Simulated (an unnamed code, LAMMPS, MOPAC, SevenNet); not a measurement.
**Elastic constant C12 of rutile SnO₂: levels of theory against measurement**

Reference value: 177 GPa (measured, temperature not stated, not corrected to a static lattice; as tabulated in Oses et al. (2018), arXiv:1811.08464).

Task: What do ionic model pedone2006, PM6 semi-empirical Hartree-Fock (MOPAC), SevenNet-0, LDA, PBE, PBE+SOC, PBEsol+SOC, r²SCAN+SOC, PBE0 give, and how far is each from the reference?

Result: 
```tsv
level (code)	value (GPa)	cell (Å³/atom)	difference (%)
ionic model pedone2006 (rigid ions, LAMMPS)	188	11.97	+6.2
PM6 semi-empirical Hartree-Fock (MOPAC)	217	14.14	+23
SevenNet-0	137	12.60	-23
LDA (unnamed code)	179	11.86	+1.1
PBE (unnamed code)	140	12.58	-21
PBE+SOC (unnamed code)	140	12.57	-21
PBEsol+SOC (unnamed code)	161	12.17	-9.0
r²SCAN+SOC (unnamed code)	175	12.08	-1.1
PBE0 (unnamed code)	175	12.01	-1.1
```

The reference's temperature isn't stated, so close values are not ranked against it.

The measured value isn't corrected to a static lattice, so vibrations enter the comparison.  PM6 semi-empirical Hartree-Fock (MOPAC): the method was fitted mainly to molecules. PM6 semi-empirical Hartree-Fock (MOPAC): the run uses a supercell at the zone centre in place of a k mesh. Each level is taken at its own relaxed cell. Cutoffs differ between the levels. The unnamed code's density-functional and Hartree–Fock values are scalar-relativistic unless marked +SOC, with PAW data made under PBE.

Empirical potentials (ionic model pedone2006) are fitted to chosen data: where that held the value shown, agreement is built in, and what lay outside the fit can be far off. Machine-learned potentials (SevenNet-0) are trained on DFT data: a solid inside that data is no test of them.

Differences are worked out from the printed values.

The unnamed code is an electronic-structure program.
